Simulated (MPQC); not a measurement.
# Two attempts at H2O2 (hydrogen peroxide)

Wanted: a geometry optimisation of H2O2 (hydrogen peroxide), HF/def2-SV(P) (Cartesian functions, hessian update BFGS).

Program for the calculation: MPQC 2.3.1.

6 further runs of the same task are left out: 1 that didn't finish, 5 set aside as unsound or not needed.

**Experimental background.**

Hydrogen peroxide is a twisted chain in which a single O–O bond joins two hydroxyl groups turned out of a common plane. In the gas the O–O bond is 1.4518 ± 0.0006 Å long and the O–H bond 0.962 ± 0.001 Å, with an H–O–O angle of 100.0 ± 0.1° and a dihedral angle of 113.7 ± 0.2° [2]. These are equilibrium parameters, fitted to the rotational constants of HOOH, HOOD and DOOD after coupled-cluster corrections for vibration [2]. They can be compared directly with a computed minimum, though they are not wholly independent of theory.

The measured rotational constants describe the vibrating molecule. For the ground state of HOOH, A, B and C are 301730.35, 26168.41 and 25158.11 MHz, and for DOOD 165084.51, 23328.73 and 22018.50 MHz, all quoted from earlier work [2]. Vibrational averaging places them below the constants of the static equilibrium structure, so a calculation at the minimum should give larger ones.

The two hydroxyl groups can also tunnel through the trans barrier between mirror-image forms, which splits the ground state. In HOOD, studied by submillimetre and far-infrared spectroscopy in a flowing gas of mixed isotopologues at room temperature, the splitting is 173461.54 ± 0.02 MHz [2], or roughly 6 cm⁻¹. The fit includes interaction between the two sublevels and gives each its own constants: A, B and C are 212836.71, 24848.38 and 23397.99 MHz in the lower, and 212665.34, 24812.97 and 23447.92 MHz in the upper, with fit uncertainties below 0.1 MHz [2]. A static calculation has no such splitting; it appears only when the torsional motion is solved on the potential. It also depends strongly on isotope, and in HOOH is roughly twice as large.

The infrared bands belong to H₂O₂ in ices and are doubtful as frequencies of the free molecule. After electron-irradiated water ice had been warmed to 170 K and most of the water had sublimed, the residue showed the asymmetric bend at 1389 cm⁻¹, the symmetric bend at 1454 cm⁻¹ and their combination at 2848 cm⁻¹ [3]. In the crystalline water ice at 12 K the combination band lay at 2851 ± 2 cm⁻¹ and was about 45 cm⁻¹ wide [3]. Hydrogen bonding stiffens the bends, the asymmetric one most, and so puts them well above their gas-phase positions. H₂¹⁸O₂, formed at 10 K in an ice grown from acetylene, ¹⁸O₂ and hydrogen atoms, absorbed at 832 and 1384 cm⁻¹ in reflection–absorption spectra [1]; the lower band is probably the O–O stretch.

Sources

[1] "Formation of complex molecules in translucent clouds: Acetaldehyde, vinyl alcohol, ketene, and ethanol via nonenergetic processing of C2H2 ice" (2020, arXiv:2002.06971)
[2] "Accidental Interaction in the Torsional Spectrum of Singly Deuterated Hydrogen Peroxide HOOD" (2021, arXiv:2105.09186)
[3] "Formation of Hydrogen, Oxygen, and Hydrogen Peroxide in Electron Irradiated Crystalline Water Ice" (2005, arXiv:astro-ph/0511548)

The runs below aren't set against these values.

### Step 1. The structure to begin with

H2O2: 4 atoms, total charge 0, spin state singlet. SMILES: `OO`. The shape is that of a PBE0-D4/def2-TZVP optimisation. The run starts from this shape.

Bond lengths: O1–O2 1.426 Å, O1–H3 0.965 Å, O2–H4 0.965 Å. Angles: O1–O2–H4 101.1°, O2–O1–H3 101.1°.

### Step 2. First attempt

input.in reads:

```
molecule<Molecule>: (
   symmetry = c1
   unit = angstrom
   { atoms geometry } = {
      O  [ -0.486800 -0.581100 0.030600 ]
      O  [ 0.048300 0.728400 0.206900 ]
      H  [ 0.186400 -1.117000 0.467400 ]
      H  [ 0.252100 0.969800 -0.704900 ]
   }
)
basis<GaussianBasisSet>: (
   name = "def2-SV(P)"
   molecule = $:molecule
   basisdir = "."
   puream = no
)
mpqc: (
   checkpoint = no
   savestate = no
   restart = no
   do_energy = yes
   do_gradient = no
   optimize = yes
   coor<RedundMolecularCoor>: (
      molecule = $:molecule
      generator<IntCoorGen>: ( molecule = $:molecule )
   )
   mole<CLHF>: (
      molecule = $:molecule
      basis = $:basis
      total_charge = 0
      memory = 1000000000
      print_evals = yes
      print_npa = yes
      maxiter = 4
      guess_wavefunction<CLHF>: (
         molecule = $:molecule
         total_charge = 0
         memory = 1000000000
         value_accuracy = 1e-3
         basis<GaussianBasisSet>: (
            name = "STO-2G"
            molecule = $:molecule
         )
      )
      coor = $..:coor
   )
   opt<QNewtonOpt>: (
      function = $..:mole
      max_iterations = 40
      update<BFGSUpdate>: ()
      convergence<MolEnergyConvergence>: (
         cartesian = yes
         energy = $..:..:mole
      )
   )
)
```

The basis set def2-SV(P) is read from a file made from the Basis Set Exchange's data (not shown).

Started as:

```console
mpqc input.in > input.out
```

Standard output:

```text
MPQC: Massively Parallel Quantum Chemistry
                                   Version 2.3.1

  Using IntegralV3 by default for molecular integrals evaluation

  IntCoorGen: generated 6 coordinates.

      CLSCF::init: total charge = 0

      docc = [ 9 ]
      nbasis = 12

  CLSCF::init: total charge = 0

  docc = [ 9 ]
  nbasis = 34

  Molecular formula H2O2

  MPQC options:
    matrixkit     = <ReplSCMatrixKit>
    restart       = no
    checkpoint    = no
    savestate     = no
    do_energy     = yes
    do_gradient   = no
    optimize      = yes
    write_pdb     = no
    print_mole    = yes
    print_timings = yes

  SCF::compute: energy accuracy = 1.0000000e-06

  nuclear repulsion energy =   37.2831214743

  integral intermediate storage = 139484 bytes
  integral cache = 999850996 bytes
  Projecting guess wavefunction into the present basis set

      SCF::compute: energy accuracy = 1.0000000e-03

      nuclear repulsion energy =   37.2831214743

      integral intermediate storage = 16385 bytes
      integral cache = 999982367 bytes
      Starting from core Hamiltonian guess

      Using symmetric orthogonalization.
      n(basis):            12
      Maximum orthogonalization residual = 1.84746
      Minimum orthogonalization residual = 0.362333
      Beginning iterations.  Basis is STO-2G.
      iter     1 energy = -143.6246041462 delta = 6.09304e-01
      iter     2 energy = -144.2757997814 delta = 1.71091e-01
      iter     3 energy = -144.3271493258 delta = 6.12844e-02
      iter     4 energy = -144.3309393677 delta = 2.05725e-02
      iter     5 energy = -144.3310965997 delta = 3.15623e-03
      iter     6 energy = -144.3311113952 delta = 1.15267e-03

      HOMO is     9   A =  -0.314606
      LUMO is    10   A =   0.549198

      total scf energy = -144.3311113952

      Projecting the guess density.

        The number of electrons in the guess density = 18
        Using symmetric orthogonalization.
        n(basis):            34
        Maximum orthogonalization residual = 5.09086
        Minimum orthogonalization residual = 0.0221128
        The number of electrons in the projected density = 17.8309

  Beginning iterations.  Basis is def2-SV(P).
  iter     1 energy = -150.3584080005 delta = 1.70925e-01
  iter     2 energy = -150.6130758958 delta = 2.96614e-02
  iter     3 energy = -150.6310989599 delta = 8.87199e-03
  iter     4 energy = -150.6339811162 delta = 3.24419e-03

  A
        1  -20.63240    2.00000
        2  -20.63215    2.00000
        3   -1.47134    2.00000
        4   -1.19042    2.00000
        5   -0.72080    2.00000
        6   -0.71055    2.00000
        7   -0.61780    2.00000
        8   -0.51658    2.00000
        9   -0.48445    2.00000
       10    0.17824    0.00000
       11    0.19128    0.00000
       12    0.31742    0.00000
       13    0.84863    0.00000
       14    0.86309    0.00000
       15    1.10174    0.00000
       16    1.11659    0.00000
       17    1.19432    0.00000
       18    1.24125    0.00000
       19    1.30421    0.00000
       20    1.35046    0.00000
       21    1.44395    0.00000
       22    1.45043    0.00000
       23    2.61764    0.00000
       24    2.62280    0.00000
       25    2.77829    0.00000
       26    2.86816    0.00000
       27    2.95143    0.00000
       28    3.34997    0.00000
       29    3.35266    0.00000
       30    3.38386    0.00000
       31    3.39961    0.00000
       32    4.09140    0.00000
       33    6.30017    0.00000
       34    6.62602    0.00000

  HOMO is     9   A =  -0.484446
  LUMO is    10   A =   0.178243

  total scf energy = -150.6339811162

  SCF::compute: gradient accuracy = 1.0000000e-04

  Total Gradient:
       1   O  -0.0243007240  -0.0188751444  -0.0130412393
       2   O   0.0087906776   0.0240929108   0.0214498932
       3   H   0.0122650725  -0.0064470995   0.0065060908
       4   H   0.0032449739   0.0012293331  -0.0149147447
ERROR: SC EXCEPTION RAISED:
terminate called after throwing an instance of 'sc::ToleranceExceeded'
```

Run time: 0.31 s. Hardware: 1 thread of Arm Neoverse N1, shared host.

### Step 3. What went wrong

The iterations ended before the threshold was met.

The cause is that the iteration cap is too low for convergence. To mend it: raise the iteration cap from 4.

### Step 4. Second attempt

run.in reads:

```
molecule<Molecule>: (
  symmetry = c1
  unit = angstrom
  { atoms geometry } = {
    O  [ -0.486800    -0.581100     0.030600 ]
    O  [ 0.048300     0.728400     0.206900 ]
    H  [ 0.186400    -1.117000     0.467400 ]
    H  [ 0.252100     0.969800    -0.704900 ]
  }
)
basis<GaussianBasisSet>: (
  name = "def2-SV(P)"
  molecule = $:molecule
  basisdir = "."
  puream = no
)
mpqc: (
  checkpoint = no
  savestate = no
  restart = no
  do_energy = yes
  do_gradient = no
  optimize = yes
  coor<RedundMolecularCoor>: (
    molecule = $:molecule
    generator<IntCoorGen>: ( molecule = $:molecule )
  )
  mole<CLHF>: (
    molecule = $:molecule
    basis = $:basis
    total_charge = 0
    memory = 1000000000
    print_evals = yes
    print_npa = yes
    maxiter = 60
    guess_wavefunction<CLHF>: (
      molecule = $:molecule
      total_charge = 0
      memory = 1000000000
      value_accuracy = 1e-3
      basis<GaussianBasisSet>: (
        name = "STO-2G"
        molecule = $:molecule
      )
    )
    coor = $..:coor
  )
  opt<QNewtonOpt>: (
    function = $..:mole
    max_iterations = 40
    update<BFGSUpdate>: ()
    convergence<MolEnergyConvergence>: (
      cartesian = yes
      energy = $..:..:mole
    )
  )
)
```

The basis set def2-SV(P) is read from a file made from the Basis Set Exchange's data (not shown).

Started as:

```console
mpqc run.in > run.out
```

Standard output:

```text
MPQC: Massively Parallel Quantum Chemistry
[...]
    symmetry = c1
[...]
  LUMO is    10   A =   0.182476
  total scf energy = -150.6366468255
[...]
  Total Gradient:
       1   O  -0.0000118808   0.0000277382  -0.0000066352
       2   O  -0.0000131550  -0.0000193301   0.0000201967
       3   H   0.0000172945  -0.0000238864   0.0000142408
       4   H   0.0000077413   0.0000154782  -0.0000278023
  Max Gradient     :   0.0000278023   0.0001000000  yes
  Max Displacement :   0.0000728889   0.0001000000  yes
  Gradient*Displace:   0.0000000049   0.0001000000  yes
[...]
  Value of the MolecularEnergy: -150.6366468255
[...]
```

Wall time 2.2 s (1 thread of Arm Neoverse N1, shared host).

The path in brief:

```tsv
step	energy from the first frame kept (eV)	largest force (eV/Å)
0	0.0000	1.7526
1	-0.0339	0.8171
2	-0.0531	0.2590
3	-0.0543	0.1467
4	-0.0547	0.0049
5	-0.0547	0.0045
6	-0.0547	0.0017
```

After the run. Bond lengths: O1–O2 1.381 Å, O1–H3 0.949 Å, O2–H4 0.949 Å. Angles: O1–O2–H4 103.2°, O2–O1–H3 103.2°.

### Step 5. What came out

At HF/def2-SV(P) (Cartesian functions, hessian update BFGS):

| quantity | value |
| --- | --- |
| total energy at the end | -150.63665 Eh |
| HOMO energy | -12.79 eV |
| LUMO energy | 4.97 eV |
| HOMO–LUMO gap | 17.75 eV |

The optimisation took 6 steps and changed the energy by -0.055 eV.
